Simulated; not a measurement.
# SiH₄ (singlet): wB97M-V, B2PLYP, RKS PBE0 over a scan of the distance H1–H2 along a hydrogen transfer, cc-pVTZ, part 2 of 3

Gaussian basis; cc-pVTZ, all electrons in the functionals, frozen cores in the correlation of double hybrids and RPA.

## Step 10: wB97M-V, 1.076 Å

in.yaml

```yaml
crystal:
  periodic: [false, false, false]
  atoms:
    - {symbol: H, position_ang: [-2.430273, 0.054876, 0.000000]}
    - {symbol: H, position_ang: [-1.354273, 0.054876, 0.000000]}
    - {symbol: Si, position_ang: [0.085727, 0.054876, 0.000000]}
    - {symbol: H, position_ang: [0.697908, -0.819409, 1.090012]}
    - {symbol: H, position_ang: [0.697908, -0.819409, -1.090012]}
basis:
  gaussian: {orbitals: cc-pVTZ}
magnetization: {spin_polarized: true, initial_magnetization: 0}
hamiltonian: {xc: {name: wB97M-V}}
output: {orbitals: {seedname: orbitals}}
```

Launch:

```sh
dft run in.yaml --threads 1 --pin off --events-out ev --progress --plain --max-ram 2393MiB
```

What it wrote, cut to the lines that bear on the results:

```text
Functional definition: wB97M-V
  name "wB97M-V"
  cite "Mardirossian & Head-Gordon, J. Chem. Phys. 144, 214110 (2016) doi:10.1063/1.4952647"
  cite "Becke, J. Chem. Phys. 107, 8554 (1997) doi:10.1063/1.475007"
  cite "Vydrov & Van Voorhis, J. Chem. Phys. 133, 244103 (2010) doi:10.1063/1.3521275"
  # Of w^i u^j: cxij and so on, Table III.
[...]
  gx(w, u) = 1 - cx + cx01*u + cx10*w
[...]
      + integral(e_c_pw_mod_opposite_spin*gos(b97_w_opposite, b97_u_opposite)) + vv10(b, c)
524 factors; their error is unknown
136 factors; integrals over basis functions are off by at most 2.4e-5 eV
[...]
mean field -7937.23075253 eV, -291.6878501073 hartree, gradient 1.7e-5 eV, S^2 0.471635; 3 other end points of the search recorded, 0 dependent functions left out
reference -7937.23079114 eV, -291.6878515262 hartree; 9, 9 occupied and 81, 81 virtual orbitals, 524 factors
Total energy: -7937.23079114 eV, -291.6878515262 hartree
```

Run time: 31 s. Hardware: 1 thread of Arm Neoverse N1, shared host.

From the report: ⟨S²⟩ of the determinant 0.472 (pure singlet: 0.00).

From 0.745 Å: +26.8 kcal/mol.

## Step 11: B2PLYP, 0.693 Å

in.yaml

```yaml
crystal:
  periodic: [false, false, false]
  atoms:
    - {symbol: H, position_ang: [-2.418253, 0.054876, 0.000000]}
    - {symbol: H, position_ang: [-1.725253, 0.054876, 0.000000]}
    - {symbol: Si, position_ang: [0.097747, 0.054876, 0.000000]}
    - {symbol: H, position_ang: [0.709927, -0.819409, 1.090012]}
    - {symbol: H, position_ang: [0.709927, -0.819409, -1.090012]}
basis:
  gaussian: {orbitals: cc-pVTZ}
magnetization: {spin_polarized: true, initial_magnetization: 0}
hamiltonian: {xc: {name: B2PLYP}}
correlation: {electrons: outside_noble_gas}
```

Same command.

What it wrote, cut to the lines that bear on the results:

```text
Functional definition: B2PLYP
  name "B2PLYP"
  cite "Grimme, J. Chem. Phys. 124, 034108 (2006) doi:10.1063/1.2148954"
  cite "Becke, Phys. Rev. A 38, 3098 (1988) doi:10.1103/PhysRevA.38.3098"
  cite "Lee, Yang & Parr, Phys. Rev. B 37, 785 (1988) doi:10.1103/PhysRevB.37.785"
[...]
497 factors; integrals over basis functions are off by at most 1.6e-3 eV
[...]
mean field -7934.59339307 eV, -291.5909289348 hartree, gradient 2.4e-6 eV, S^2 0.000000; 2 other end points of the search recorded, 0 dependent functions left out
5 core orbitals not correlated: weight in the atoms' cores, before any rotation towards them, 1.000 or more for the frozen orbitals, at most 0.000 for the correlated occupied ones
reference -7934.59352620 eV, -291.5909338271 hartree; 4, 4 occupied and 81, 81 virtual orbitals, 497 factors
second order -5.05409579 eV of doubles, -0.00000000 eV of singles
Total energy: -7935.95813206 eV, -291.6410821676 hartree
```

Wall time 8 s (1 thread of Arm Neoverse N1, shared host).

From the report: ⟨S²⟩ of the determinant 0.000 (pure singlet: 0.00).

## Step 12: B2PLYP, 0.745 Å

in.yaml

```yaml
crystal:
  periodic: [false, false, false]
  atoms:
    - {symbol: H, position_ang: [-2.419885, 0.054876, 0.000000]}
    - {symbol: H, position_ang: [-1.674885, 0.054876, 0.000000]}
    - {symbol: Si, position_ang: [0.096115, 0.054876, 0.000000]}
    - {symbol: H, position_ang: [0.708296, -0.819409, 1.090012]}
    - {symbol: H, position_ang: [0.708296, -0.819409, -1.090012]}
basis:
  gaussian: {orbitals: cc-pVTZ}
magnetization: {spin_polarized: true, initial_magnetization: 0}
hamiltonian: {xc: {name: B2PLYP}}
correlation: {electrons: outside_noble_gas}
```

Launched as before.

What it wrote, cut to the lines that bear on the results:

```text
Functional definition: B2PLYP
  name "B2PLYP"
  cite "Grimme, J. Chem. Phys. 124, 034108 (2006) doi:10.1063/1.2148954"
  cite "Becke, Phys. Rev. A 38, 3098 (1988) doi:10.1103/PhysRevA.38.3098"
  cite "Lee, Yang & Parr, Phys. Rev. B 37, 785 (1988) doi:10.1103/PhysRevB.37.785"
[...]
500 factors; integrals over basis functions are off by at most 1.1e-3 eV
[...]
mean field -7934.60674523 eV, -291.5914196174 hartree, gradient 2.4e-6 eV, S^2 0.000000; 2 other end points of the search recorded, 0 dependent functions left out
5 core orbitals not correlated: weight in the atoms' cores, before any rotation towards them, 1.000 or more for the frozen orbitals, at most 0.000 for the correlated occupied ones
reference -7934.60687845 eV, -291.5914245132 hartree; 4, 4 occupied and 81, 81 virtual orbitals, 500 factors
second order -5.11108687 eV of doubles, -0.00000000 eV of singles
Total energy: -7935.98687190 eV, -291.6421383372 hartree
```

Wall time 10 s (1 thread of Arm Neoverse N1, shared host).

From the report: ⟨S²⟩ of the determinant 0.000 (pure singlet: 0.00).

## Step 13: B2PLYP, 0.792 Å

in.yaml

```yaml
crystal:
  periodic: [false, false, false]
  atoms:
    - {symbol: H, position_ang: [-2.421360, 0.054876, 0.000000]}
    - {symbol: H, position_ang: [-1.629360, 0.054876, 0.000000]}
    - {symbol: Si, position_ang: [0.094640, 0.054876, 0.000000]}
    - {symbol: H, position_ang: [0.706821, -0.819409, 1.090012]}
    - {symbol: H, position_ang: [0.706820, -0.819409, -1.090012]}
basis:
  gaussian: {orbitals: cc-pVTZ}
magnetization: {spin_polarized: true, initial_magnetization: 0}
hamiltonian: {xc: {name: B2PLYP}}
correlation: {electrons: outside_noble_gas}
```

The command is unchanged.

What it wrote, cut to the lines that bear on the results:

```text
Functional definition: B2PLYP
  name "B2PLYP"
  cite "Grimme, J. Chem. Phys. 124, 034108 (2006) doi:10.1063/1.2148954"
  cite "Becke, Phys. Rev. A 38, 3098 (1988) doi:10.1103/PhysRevA.38.3098"
  cite "Lee, Yang & Parr, Phys. Rev. B 37, 785 (1988) doi:10.1103/PhysRevB.37.785"
[...]
500 factors; integrals over basis functions are off by at most 1.3e-3 eV
[...]
mean field -7934.53958071 eV, -291.5889513672 hartree, gradient 2.6e-6 eV, S^2 0.067270; 3 other end points of the search recorded, 0 dependent functions left out
5 core orbitals not correlated: weight in the atoms' cores, before any rotation towards them, 1.000 or more for the frozen orbitals, at most 0.000 for the correlated occupied ones
reference -7934.53971274 eV, -291.5889562190 hartree; 4, 4 occupied and 81, 81 virtual orbitals, 500 factors
second order -5.10099615 eV of doubles, -0.00000000 eV of singles
Total energy: -7935.91698170 eV, -291.6395699198 hartree
```

It took 11 s on 1 thread of Arm Neoverse N1, shared host.

From the report: ⟨S²⟩ of the determinant 0.067 (pure singlet: 0.00).

From 0.745 Å: +1.6 kcal/mol.

## Step 14: B2PLYP, 0.840 Å

in.yaml

```yaml
crystal:
  periodic: [false, false, false]
  atoms:
    - {symbol: H, position_ang: [-2.422866, 0.054876, 0.000000]}
    - {symbol: H, position_ang: [-1.582866, 0.054876, 0.000000]}
    - {symbol: Si, position_ang: [0.093134, 0.054876, 0.000000]}
    - {symbol: H, position_ang: [0.705314, -0.819409, 1.090012]}
    - {symbol: H, position_ang: [0.705314, -0.819409, -1.090012]}
basis:
  gaussian: {orbitals: cc-pVTZ}
magnetization: {spin_polarized: true, initial_magnetization: 0}
hamiltonian: {xc: {name: B2PLYP}}
correlation: {electrons: outside_noble_gas}
```

Same command.

What it wrote, cut to the lines that bear on the results:

```text
Functional definition: B2PLYP
  name "B2PLYP"
  cite "Grimme, J. Chem. Phys. 124, 034108 (2006) doi:10.1063/1.2148954"
  cite "Becke, Phys. Rev. A 38, 3098 (1988) doi:10.1103/PhysRevA.38.3098"
  cite "Lee, Yang & Parr, Phys. Rev. B 37, 785 (1988) doi:10.1103/PhysRevB.37.785"
[...]
502 factors; integrals over basis functions are off by at most 1.4e-3 eV
[...]
mean field -7934.42274378 eV, -291.5846576891 hartree, gradient 2.3e-6 eV, S^2 0.173393; 3 other end points of the search recorded, 0 dependent functions left out
5 core orbitals not correlated: weight in the atoms' cores, before any rotation towards them, 1.000 or more for the frozen orbitals, at most 0.000 for the correlated occupied ones
reference -7934.42287361 eV, -291.5846624603 hartree; 4, 4 occupied and 81, 81 virtual orbitals, 502 factors
second order -5.05259774 eV of doubles, -0.00000000 eV of singles
Total energy: -7935.78707500 eV, -291.6347959367 hartree
```

It took 8.5 s on 1 thread of Arm Neoverse N1, shared host.

From the report: ⟨S²⟩ of the determinant 0.173 (pure singlet: 0.00).

From 0.745 Å: +4.6 kcal/mol.

## Step 15: B2PLYP, 0.887 Å

in.yaml

```yaml
crystal:
  periodic: [false, false, false]
  atoms:
    - {symbol: H, position_ang: [-2.424341, 0.054876, 0.000000]}
    - {symbol: H, position_ang: [-1.537341, 0.054876, 0.000000]}
    - {symbol: Si, position_ang: [0.091659, 0.054876, 0.000000]}
    - {symbol: H, position_ang: [0.703839, -0.819409, 1.090012]}
    - {symbol: H, position_ang: [0.703839, -0.819409, -1.090012]}
basis:
  gaussian: {orbitals: cc-pVTZ}
magnetization: {spin_polarized: true, initial_magnetization: 0}
hamiltonian: {xc: {name: B2PLYP}}
correlation: {electrons: outside_noble_gas}
```

Same command.

What it wrote, cut to the lines that bear on the results:

```text
Functional definition: B2PLYP
  name "B2PLYP"
  cite "Grimme, J. Chem. Phys. 124, 034108 (2006) doi:10.1063/1.2148954"
  cite "Becke, Phys. Rev. A 38, 3098 (1988) doi:10.1103/PhysRevA.38.3098"
  cite "Lee, Yang & Parr, Phys. Rev. B 37, 785 (1988) doi:10.1103/PhysRevB.37.785"
[...]
503 factors; integrals over basis functions are off by at most 1.2e-3 eV
[...]
mean field -7934.28331538 eV, -291.5795337899 hartree, gradient 3.0e-6 eV, S^2 0.292996; 4 other end points of the search recorded, 0 dependent functions left out
5 core orbitals not correlated: weight in the atoms' cores, before any rotation towards them, 1.000 or more for the frozen orbitals, at most 0.000 for the correlated occupied ones
reference -7934.28344327 eV, -291.5795384898 hartree; 4, 4 occupied and 81, 81 virtual orbitals, 503 factors
second order -4.98118590 eV of doubles, -0.00000000 eV of singles
Total energy: -7935.62836347 eV, -291.6289633953 hartree
```

It took 12 s on 1 thread of Arm Neoverse N1, shared host.

From the report: ⟨S²⟩ of the determinant 0.293 (pure singlet: 0.00).

From 0.745 Å: +8.3 kcal/mol.

## Step 16: B2PLYP, 0.934 Å

in.yaml

```yaml
crystal:
  periodic: [false, false, false]
  atoms:
    - {symbol: H, position_ang: [-2.425816, 0.054876, 0.000000]}
    - {symbol: H, position_ang: [-1.491816, 0.054876, 0.000000]}
    - {symbol: Si, position_ang: [0.090184, 0.054876, 0.000000]}
    - {symbol: H, position_ang: [0.702364, -0.819409, 1.090012]}
    - {symbol: H, position_ang: [0.702364, -0.819409, -1.090012]}
basis:
  gaussian: {orbitals: cc-pVTZ}
magnetization: {spin_polarized: true, initial_magnetization: 0}
hamiltonian: {xc: {name: B2PLYP}}
correlation: {electrons: outside_noble_gas}
```

Launched as before.

What it wrote, cut to the lines that bear on the results:

```text
Functional definition: B2PLYP
  name "B2PLYP"
  cite "Grimme, J. Chem. Phys. 124, 034108 (2006) doi:10.1063/1.2148954"
  cite "Becke, Phys. Rev. A 38, 3098 (1988) doi:10.1103/PhysRevA.38.3098"
  cite "Lee, Yang & Parr, Phys. Rev. B 37, 785 (1988) doi:10.1103/PhysRevB.37.785"
[...]
503 factors; integrals over basis functions are off by at most 1.3e-3 eV
[...]
mean field -7934.13602170 eV, -291.5741208470 hartree, gradient 1.3e-6 eV, S^2 0.416009; 4 other end points of the search recorded, 0 dependent functions left out
5 core orbitals not correlated: weight in the atoms' cores, before any rotation towards them, 1.000 or more for the frozen orbitals, at most 0.000 for the correlated occupied ones
reference -7934.13614850 eV, -291.5741255069 hartree; 4, 4 occupied and 81, 81 virtual orbitals, 503 factors
second order -4.89070341 eV of doubles, -0.00000000 eV of singles
Total energy: -7935.45663842 eV, -291.6226526163 hartree
```

It took 11 s on 1 thread of Arm Neoverse N1, shared host.

From the report: ⟨S²⟩ of the determinant 0.416 (pure singlet: 0.00).

From 0.745 Å: +12.2 kcal/mol.

## Step 17: B2PLYP, 0.981 Å

in.yaml

```yaml
crystal:
  periodic: [false, false, false]
  atoms:
    - {symbol: H, position_ang: [-2.427291, 0.054876, 0.000000]}
    - {symbol: H, position_ang: [-1.446291, 0.054876, 0.000000]}
    - {symbol: Si, position_ang: [0.088709, 0.054876, 0.000000]}
    - {symbol: H, position_ang: [0.700889, -0.819409, 1.090012]}
    - {symbol: H, position_ang: [0.700889, -0.819409, -1.090012]}
basis:
  gaussian: {orbitals: cc-pVTZ}
magnetization: {spin_polarized: true, initial_magnetization: 0}
hamiltonian: {xc: {name: B2PLYP}}
correlation: {electrons: outside_noble_gas}
```

Same command.

What it wrote, cut to the lines that bear on the results:

```text
Functional definition: B2PLYP
  name "B2PLYP"
  cite "Grimme, J. Chem. Phys. 124, 034108 (2006) doi:10.1063/1.2148954"
  cite "Becke, Phys. Rev. A 38, 3098 (1988) doi:10.1103/PhysRevA.38.3098"
  cite "Lee, Yang & Parr, Phys. Rev. B 37, 785 (1988) doi:10.1103/PhysRevB.37.785"
[...]
502 factors; integrals over basis functions are off by at most 1.3e-3 eV
[...]
mean field -7933.99066664 eV, -291.5687791468 hartree, gradient 2.4e-6 eV, S^2 0.530948; 3 other end points of the search recorded, 0 dependent functions left out
5 core orbitals not correlated: weight in the atoms' cores, before any rotation towards them, 1.000 or more for the frozen orbitals, at most 0.000 for the correlated occupied ones
reference -7933.99079318 eV, -291.5687837972 hartree; 4, 4 occupied and 81, 81 virtual orbitals, 502 factors
second order -4.78920305 eV of doubles, -0.00000000 eV of singles
Total energy: -7935.28387800 eV, -291.6163037880 hartree
```

Run time: 12 s. Hardware: 1 thread of Arm Neoverse N1, shared host.

From the report: ⟨S²⟩ of the determinant 0.531 (pure singlet: 0.00). The determinant is far from a pure spin state, so its energy mixes those of several spin states (harmless only where they are near-degenerate, as at dissociation).

From 0.745 Å: +16.2 kcal/mol.

## Step 18: B2PLYP, 1.029 Å

in.yaml

```yaml
crystal:
  periodic: [false, false, false]
  atoms:
    - {symbol: H, position_ang: [-2.428798, 0.054876, 0.000000]}
    - {symbol: H, position_ang: [-1.399798, 0.054876, 0.000000]}
    - {symbol: Si, position_ang: [0.087202, 0.054876, 0.000000]}
    - {symbol: H, position_ang: [0.699383, -0.819409, 1.090012]}
    - {symbol: H, position_ang: [0.699383, -0.819409, -1.090012]}
basis:
  gaussian: {orbitals: cc-pVTZ}
magnetization: {spin_polarized: true, initial_magnetization: 0}
hamiltonian: {xc: {name: B2PLYP}}
correlation: {electrons: outside_noble_gas}
```

Same command.

What it wrote, cut to the lines that bear on the results:

```text
Functional definition: B2PLYP
  name "B2PLYP"
  cite "Grimme, J. Chem. Phys. 124, 034108 (2006) doi:10.1063/1.2148954"
  cite "Becke, Phys. Rev. A 38, 3098 (1988) doi:10.1103/PhysRevA.38.3098"
  cite "Lee, Yang & Parr, Phys. Rev. B 37, 785 (1988) doi:10.1103/PhysRevB.37.785"
[...]
502 factors; integrals over basis functions are off by at most 1.3e-3 eV
[...]
mean field -7933.84599497 eV, -291.5634625611 hartree, gradient 3.7e-6 eV, S^2 0.632247; 3 other end points of the search recorded, 0 dependent functions left out
5 core orbitals not correlated: weight in the atoms' cores, before any rotation towards them, 1.000 or more for the frozen orbitals, at most 0.000 for the correlated occupied ones
reference -7933.84612179 eV, -291.5634672218 hartree; 4, 4 occupied and 81, 81 virtual orbitals, 502 factors
second order -4.68353464 eV of doubles, -0.00000000 eV of singles
Total energy: -7935.11067614 eV, -291.6099387371 hartree
```

Wall time 12 s (1 thread of Arm Neoverse N1, shared host).

From the report: ⟨S²⟩ of the determinant 0.632 (pure singlet: 0.00). The determinant is far from a pure spin state, so its energy mixes those of several spin states (harmless only where they are near-degenerate, as at dissociation).

From 0.745 Å: +20.2 kcal/mol.

## Step 19: B2PLYP, 1.076 Å

in.yaml

```yaml
crystal:
  periodic: [false, false, false]
  atoms:
    - {symbol: H, position_ang: [-2.430273, 0.054876, 0.000000]}
    - {symbol: H, position_ang: [-1.354273, 0.054876, 0.000000]}
    - {symbol: Si, position_ang: [0.085727, 0.054876, 0.000000]}
    - {symbol: H, position_ang: [0.697908, -0.819409, 1.090012]}
    - {symbol: H, position_ang: [0.697908, -0.819409, -1.090012]}
basis:
  gaussian: {orbitals: cc-pVTZ}
magnetization: {spin_polarized: true, initial_magnetization: 0}
hamiltonian: {xc: {name: B2PLYP}}
correlation: {electrons: outside_noble_gas}
```

Launched as before.

What it wrote, cut to the lines that bear on the results:

```text
Functional definition: B2PLYP
  name "B2PLYP"
  cite "Grimme, J. Chem. Phys. 124, 034108 (2006) doi:10.1063/1.2148954"
  cite "Becke, Phys. Rev. A 38, 3098 (1988) doi:10.1103/PhysRevA.38.3098"
  cite "Lee, Yang & Parr, Phys. Rev. B 37, 785 (1988) doi:10.1103/PhysRevB.37.785"
[...]
499 factors; integrals over basis functions are off by at most 1.7e-3 eV
[...]
mean field -7933.70210411 eV, -291.5581746696 hartree, gradient 1.2e-6 eV, S^2 0.712952; 3 other end points of the search recorded, 0 dependent functions left out
5 core orbitals not correlated: weight in the atoms' cores, before any rotation towards them, 1.000 or more for the frozen orbitals, at most 0.000 for the correlated occupied ones
reference -7933.70223141 eV, -291.5581793480 hartree; 4, 4 occupied and 81, 81 virtual orbitals, 499 factors
second order -4.58567183 eV of doubles, -0.00000000 eV of singles
Total energy: -7934.94036281 eV, -291.6036798374 hartree
```

Wall time 11 s (1 thread of Arm Neoverse N1, shared host).

From the report: ⟨S²⟩ of the determinant 0.713 (pure singlet: 0.00). The determinant is far from a pure spin state, so its energy mixes those of several spin states (harmless only where they are near-degenerate, as at dissociation).

From 0.745 Å: +24.1 kcal/mol.

(Part 2 of 3 ends here.)
